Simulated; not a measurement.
# SnCl2, first-principles data

SnCl2:
```xyz
12
Lattice="7.4763 0.0000 0.0000 0.0000 4.2857 0.0000 0.0000 0.0000 8.9364" Properties=species:S:1:pos:R:3 pbc="T T T"
Sn     5.7262     3.2142     5.2258
Sn     1.7501     1.0714     3.7107
Sn     5.4883     1.0714     0.7576
Sn     1.9880     3.2142     8.1789
Cl     3.8944     1.0714     7.5329
Cl     3.5819     3.2142     1.4035
Cl     7.3200     3.2142     3.0647
Cl     0.1563     1.0714     5.8717
Cl     1.0589     1.0714     0.6973
Cl     6.4174     3.2142     8.2392
Cl     2.6792     3.2142     5.1655
Cl     4.7971     1.0714     3.7710
```

Space group Pnma (No. 62); conventional cell a = 7.476 Å, b = 4.286 Å, c = 8.936 Å, α = β = γ = 90.00°.

Method: plane-wave PAW LDA. Geometry: relaxed at this level of theory. Other levels are named where they apply.

**Cell and energy**

- Volume per atom: 23.86 Å³
- Density: 4.40 g/cm³
- Formation energy from the elements (no fitted shifts): -96 kJ/mol-atom

**Electronic structure**

- Band gap: 2.85 eV (indirect)
- Valence-band maximum: on the Y–Γ line, 22 % of the way from Y (k = 0.000, 0.391, 0.000 in fractions of the reciprocal vectors)
- Conduction-band minimum: off the standard path, at k = (0.359, 0.000, 0.443) in fractions of the reciprocal vectors
- Smallest direct gap on the standard path: 3.20 eV
- Electron effective mass: 0.45, 0.66, 0.99 mₑ (principal values)
- Hole effective mass: 0.74, 1.1, 1.7 mₑ (principal values)

**Mechanics**

Bulk modulus (Birch–Murnaghan fit): 26.9 GPa
Pressure derivative B′: 8.6
Elastic constants (relaxed ions, GPa): C11 = 45.9, C22 = 52.5, C33 = 42.1, C12 = 29.3, C13 = 11.1, C23 = 23.6, C44 = 11.3, C55 = 3.9, C66 = 28.3
Mechanical stability: stable (all eigenvalues of C positive)
Hill bulk and shear moduli: 28.7 and 11.3 GPa
Young's modulus: 30.1 GPa
Poisson's ratio: 0.33
Debye temperature from the elastic constants: 186 K

**Dielectric response**

* **Electronic dielectric constant ε∞ (DFPT)**: 5.90 (xx), 6.16 (yy), 5.53 (zz)
* **Static dielectric constant ε0 (ions relaxed, cell fixed)**: 57.7 (xx), 64.3 (yy), 16.5 (zz)
* **Born charges (a third of the trace)**: Sn +3.76, Cl -1.94 to -1.82 e

**Phonons**

- Highest zone-centre frequency (without LO–TO term): 242 cm⁻¹
- Zone-centre stability: no imaginary mode at Γ
- Dynamical stability on the path: stable (no imaginary branch)
- Zero-point energy: 22.9 meV/atom
- Vibrational entropy at 300 K: 42.0 J/(K·mol of atoms)

Measured values beside these (the calculation is for a static lattice, so differences also hold thermal and zero-point effects unless the basis says static lattice):

```tsv
quantity	measured	LDA	basis and source
ΔH_f (eV/atom)	-1.15	-1.00	room temperature; 298 K; as given in Amanda Wang, Ryan Kingsbury, Matthew McDermott et al., Scientific Reports (2021), doi:10.1038/s41598-021-94550-5
```

The first step of the workflow began from a Materials Project structure, measured or hypothetical; the Crystallography Open Database files this formula in space group No. 62, but the cells were not matched. Its standing as an ambient phase is unchecked. The LDA relaxation kept the symmetry of its start. A crystal of weakly bound chains computed without a dispersion correction: the cell and the soft elastic constants depend strongly on that. The references are the lowest solids computed at this level, not always the standard phases (solids in place of the gases). Scalar-relativistic: spin–orbit coupling is off unless named, which matters more the heavier the elements.

Potentials: the later of the program's two PAW sets.
